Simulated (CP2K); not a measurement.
**CH4S (methanethiol): PBE/TZV2P-MOLOPT-PBE-GTH (core potential)**

Aim: the vertical singlet–triplet gap of CH4S (methanethiol) at PBE/TZV2P-MOLOPT-PBE-GTH (core potential), from 2 runs. 

The calculation is run with CP2K 2026.2.

1 further run of the same task is left out (set aside as unsound or not needed).

**The experiment to reproduce.**

NIST CCCBDB quotes, for the gas: dipole moment 1.52 D.

The runs below are set against these values where they give the same quantity.

### 1 Starting point

The species is CH4S (6 atoms), meant as a singlet with charge 0. SMILES: `CS`. Geometry: relaxed at PBE0-D4/def2-TZVP.

Bond lengths: C1–S2 1.806 Å, C1–H3 1.089 Å, C1–H4 1.090 Å, C1–H5 1.089 Å, S2–H6 1.342 Å. Angles: C1–S2–H6 97.1°, S2–C1–H3 111.5°, S2–C1–H4 106.2°, S2–C1–H5 111.5°, H3–C1–H4 108.6°, H3–C1–H5 110.3°, H4–C1–H5 108.6°.

### 2 A single-point energy at PBE/TZV2P-MOLOPT-PBE-GTH (core potential)

File calc.inp:

```
&GLOBAL
 PROJECT calc
 RUN_TYPE ENERGY
 PRINT_LEVEL MEDIUM
&END GLOBAL
&FORCE_EVAL
 METHOD Quickstep
 &DFT
  BASIS_SET_FILE_NAME BASIS_MOLOPT_UZH
  POTENTIAL_FILE_NAME POTENTIAL_UZH
  &QS
   METHOD GPW
   EPS_DEFAULT 1.0E-10
  &END QS
  &MGRID
   CUTOFF 400
   REL_CUTOFF 50
   NGRIDS 4
  &END MGRID
  &POISSON
   PERIODIC NONE
   POISSON_SOLVER MULTIPOLE
  &END POISSON
  &SCF
   SCF_GUESS ATOMIC
   EPS_SCF 1.0E-06
   MAX_SCF 80
   ADDED_MOS 3
   &DIAGONALIZATION
    ALGORITHM STANDARD
   &END DIAGONALIZATION
   &MIXING
    METHOD PULAY_MIXING
    ALPHA 0.2
    NBUFFER 8
   &END MIXING
  &END SCF
  &XC
   &XC_FUNCTIONAL PBE
   &END XC_FUNCTIONAL
  &END XC
  &PRINT
   &MOMENTS
    PERIODIC F
    REFERENCE COM
    MAX_MOMENT 1
   &END MOMENTS
   &MO ON
    ENERGIES T
    OCCUPATION_NUMBERS T
    NDIGITS 6
    &EACH
     QS_SCF 0
    &END EACH
    ADD_LAST NUMERIC
   &END MO
   &HIRSHFELD OFF
   &END HIRSHFELD
  &END PRINT
 &END DFT
 &SUBSYS
  &CELL
   ABC 8.7 9.7 9.4
   PERIODIC NONE
  &END CELL
  &COORD
   C     -0.144730    -0.282510    -0.375110
   S      0.565000     0.041950     1.253720
   H     -1.183620     0.040360    -0.430010
   H     -0.109440    -1.363350    -0.511920
   H      0.439040     0.186520    -1.166170
   H      0.433740     1.377050     1.229490
  &END COORD
  &TOPOLOGY
   &CENTER_COORDINATES
   &END CENTER_COORDINATES
  &END TOPOLOGY
  &KIND C
   BASIS_SET TZV2P-MOLOPT-PBE-GTH-q4
   POTENTIAL GTH-PBE-q4
  &END KIND
  &KIND S
   BASIS_SET TZV2P-MOLOPT-PBE-GTH-q6
   POTENTIAL GTH-PBE-q6
  &END KIND
  &KIND H
   BASIS_SET TZV2P-MOLOPT-PBE-GTH-q1
   POTENTIAL GTH-PBE-q1
  &END KIND
 &END SUBSYS
&END FORCE_EVAL
```

On the command line:

```console
$ OMP_NUM_THREADS=1 cp2k.psmp calc.inp > calc.out
```

The log of the run:

```text
CP2K| version string:                                       CP2K version 2026.2
 CP2K| Input file name                                                  calc.inp

 GLOBAL| Basis set file name                                    BASIS_MOLOPT_UZH
 GLOBAL| Potential file name                                       POTENTIAL_UZH
 GLOBAL| Coordinate file name                                      __STD_INPUT__
 GLOBAL| Method name                                                        CP2K
 GLOBAL| Project name                                                       calc
 GLOBAL| Run type                                                         ENERGY
 GLOBAL| FFT library                                                       FFTW3
 GLOBAL| Diagonalization library                                       ScaLAPACK
 GLOBAL| Global print level                                               MEDIUM
 GLOBAL| Total number of message passing processes                             1
 GLOBAL| Number of threads for this process                                    1
 GLOBAL| CPU model name                                                  UNKNOWN

 CELL| Volume [angstrom^3]:                                           793.266000
 CELL| Vector a [angstrom]:       8.700     0.000     0.000   |a| =     8.700000
 CELL| Vector b [angstrom]:       0.000     9.700     0.000   |b| =     9.700000
 CELL| Vector c [angstrom]:       0.000     0.000     9.400   |c| =     9.400000
 CELL| Angle (b,c), alpha [degree]:                                    90.000000
 CELL| Angle (a,c), beta  [degree]:                                    90.000000
 CELL| Angle (a,b), gamma [degree]:                                    90.000000
 CELL| Numerically orthorhombic:                                             YES
 CELL| Periodicity                                                          NONE

 GENERATE|  Preliminary Number of Bonds generated:                             0
 GENERATE|  Achieved consistency in connectivity generation.

 PW_GRID| Information for grid number                                          1
 PW_GRID| Cutoff [a.u.]                                                     33.8
 PW_GRID| spherical cutoff:                                                   NO
 PW_GRID|   Bounds   1              0      49                Points:          50
 PW_GRID|   Bounds   2              0      49                Points:          50
 PW_GRID|   Bounds   3              0      49                Points:          50
 PW_GRID| Volume element (a.u.^3)  0.4283E-01     Volume (a.u.^3)      5353.2244
 PW_GRID| Grid span                                                    HALFSPACE

 DFT| Spin restricted Kohn-Sham (RKS) calculation                            RKS
 DFT| Multiplicity                                                             1
 DFT| Number of spin states                                                    1
 DFT| Charge                                                                   0
 DFT| Self-interaction correction (SIC)                                       NO
 DFT| Cutoffs: density                                              1.000000E-10
 DFT|          gradient                                             1.000000E-10
 DFT|          tau                                                  1.000000E-10
 DFT|          cutoff_smoothing_range                               0.000000E+00
 DFT| XC density smoothing                                                  NONE
 DFT| XC derivatives                                                          PW

 FUNCTIONAL| PBE:

 QS| Method:                                                                 GPW
 QS| Density plane wave grid type                        NON-SPHERICAL FULLSPACE
 QS| Number of grid levels:                                                    4
 QS| Density cutoff [a.u.]:                                                200.0
 QS| Multi grid cutoff [a.u.]: 1) grid level                               200.0
 QS|                           2) grid level                                66.7
 QS|                           3) grid level                                22.2
 QS|                           4) grid level                                 7.4
 QS| Grid level progression factor:                                          3.0
 QS| Relative density cutoff [a.u.]:                                        25.0
 QS| Interaction thresholds: eps_pgf_orb:                                1.0E-05
 QS|                         eps_filter_matrix:                          0.0E+00
 QS|                         eps_core_charge:                            1.0E-12
 QS|                         eps_rho_gspace:                             1.0E-10
 QS|                         eps_rho_rspace:                             1.0E-10
 QS|                         eps_gvg_rspace:                             1.0E-05
 QS|                         eps_ppl:                                    1.0E-02
 QS|                         eps_ppnl:                                   1.0E-07

 ATOMIC KIND INFORMATION

  1. Atomic kind: C                                     Number of atoms:       1

     Orbital Basis Set                                   TZV2P-MOLOPT-PBE-GTH-q4

       Number of orbital shell sets:                                           1
       Number of orbital shells:                                               9
       Number of primitive Cartesian functions:                                5
[... 130 lines left out ...]
  Step     Update method      Time    Convergence         Total energy    Change
[... 1 line left out ...]
  Decoupling Energy:                                               0.0000659371
[... 1 line left out ...]
  Decoupling Energy:                                               0.0000545473
[... 1 line left out ...]
  Decoupling Energy:                                              -0.0000007134
[... 1 line left out ...]
  Decoupling Energy:                                              -0.0000000513
[... 1 line left out ...]
  Decoupling Energy:                                               0.0000024285
[... 1 line left out ...]
  Decoupling Energy:                                               0.0000044580
[... 1 line left out ...]
  Decoupling Energy:                                               0.0000059420
[... 1 line left out ...]
  Decoupling Energy:                                               0.0000065357
[... 1 line left out ...]
  Decoupling Energy:                                               0.0000069905
[... 1 line left out ...]
  Decoupling Energy:                                               0.0000070605
[... 1 line left out ...]
  Decoupling Energy:                                               0.0000070417
[... 1 line left out ...]
  Decoupling Energy:                                               0.0000070444
[... 1 line left out ...]
  Decoupling Energy:                                               0.0000070311
[... 1 line left out ...]
  Decoupling Energy:                                               0.0000070268
[... 1 line left out ...]
  Decoupling Energy:                                               0.0000070249
[... 1 line left out ...]
  Decoupling Energy:                                               0.0000070232
[... 1 line left out ...]
  Decoupling Energy:                                               0.0000070227
[... 2 lines left out ...]
  *** SCF run converged in    17 steps ***

  Electronic density on regular grids:        -14.0000000000        0.0000000000
  Core density on regular grids:               13.9999999988       -0.0000000012
  Total charge density on r-space grids:       -0.0000000012
  Total charge density g-space grids:          -0.0000000012

  Overlap energy of the core charge distribution:               0.00000110024452
  Self energy of the core charge distribution:                -43.12986422466781
  Core Hamiltonian energy:                                     11.56255377036310
  Hartree energy:                                              18.71148690611838
  Exchange-correlation energy:                                 -5.41362822429775

  Total energy:                                               -18.26945067223956

 MO| EIGENVALUES AND OCCUPATION NUMBERS
 MO|
 MO|  Index      Eigenvalue [a.u.]        Eigenvalue [eV]             Occupation
 MO|      1              -0.712882             -19.398511               2.000000
 MO|      2              -0.582735             -15.857032               2.000000
 MO|      3              -0.405066             -11.022418               2.000000
[... 6 lines of this table left out ...]
 MO|     10               0.086264               2.347354               0.000000
 MO| Sum:                                                              14.000000
 MO| E(Fermi):           -0.200916 a.u.         -5.467193 eV
 MO| Band gap:            0.194889 a.u.          5.303206 eV

 !-----------------------------------------------------------------------------!
                     Mulliken Population Analysis

 #  Atom  Element  Kind  Atomic population                           Net charge
       1     C        1          3.862081                              0.137919
       2     S        2          6.272850                             -0.272850
       3     H        3          0.969536                              0.030464
       4     H        3          0.983585                              0.016415
       5     H        3          0.970254                              0.029746
       6     H        3          0.941695                              0.058305
 # Total charge                             14.000000                 -0.000000

 !-----------------------------------------------------------------------------!

 ELECTRIC/MAGNETIC MOMENTS
  Reference Point [Bohr]              9.43154598      9.08130362     10.16635873
  Charges
    Electronic=    -14.00000000    Core=    14.00000000    Total=     0.00000000
  Dipoles are based on the traditional operator.
  Dipole moment [Debye]
    X= -0.6409564E+00 Y=  0.3720800E+00 Z= -0.1316353E+01  Total=      1.5106464

 ENERGY| Total FORCE_EVAL ( QS ) energy [hartree]            -18.269450672239561

 MEMORY| Estimated peak process memory [MiB]                                1127

 -------------------------------------------------------------------------------
 ----                             MULTIGRID INFO                            ----
 -------------------------------------------------------------------------------
 count for grid        1:          18066          cutoff [a.u.]          200.00
 count for grid        2:          19791          cutoff [a.u.]           66.67
 count for grid        3:           8524          cutoff [a.u.]           22.22
 count for grid        4:           3815          cutoff [a.u.]            7.41
 total gridlevel count  :          50196

 -------------------------------------------------------------------------------
 -                                                                             -
 -                                T I M I N G                                  -
 -                                                                             -
 -------------------------------------------------------------------------------
 SUBROUTINE                       CALLS  ASD         SELF TIME        TOTAL TIME
                                MAXIMUM       AVERAGE  MAXIMUM  AVERAGE  MAXIMUM
 CP2K                                 1  1.0    0.057    0.057   18.777   18.777
 qs_energies                          1  2.0    0.000    0.000   18.332   18.332
 scf_env_do_scf                       1  3.0    0.000    0.000   17.939   17.939
 scf_env_do_scf_inner_loop           17  4.0    0.001    0.001   17.939   17.939
 qs_ks_update_qs_env                 17  5.0    0.000    0.000   14.334   14.334
 rebuild_ks_matrix                   17  6.0    0.000    0.000   14.333   14.333
 qs_ks_build_kohn_sham_matrix        17  7.0    0.002    0.002   14.333   14.333
 qs_vxc_create                       17  8.0    0.000    0.000   11.374   11.374
 xc_vxc_pw_create                    17  9.0    0.127    0.127   11.374   11.374
 fft_wrap_pw1pw2                    311 10.1    0.005    0.005    8.866    8.866
 fft_wrap_pw1pw2_200                206 11.4    0.061    0.061    8.520    8.520
 xc_rho_set_and_dset_create          17 10.0    0.087    0.087    7.671    7.671
 xc_functional_eval                  17 11.0    0.000    0.000    5.631    5.631
 pbe_lda_eval                        17 12.0    5.631    5.631    5.631    5.631
 fft3d_s                            312 12.0    5.323    5.323    5.334    5.334
 -------------------------------------------------------------------------------

 -------------------------------------------------------------------------------
```

Wall time 19 s (1 thread of Arm Neoverse V1, shared host); peak memory 1.1 GiB.

(Part 1 of 2 ends here.)
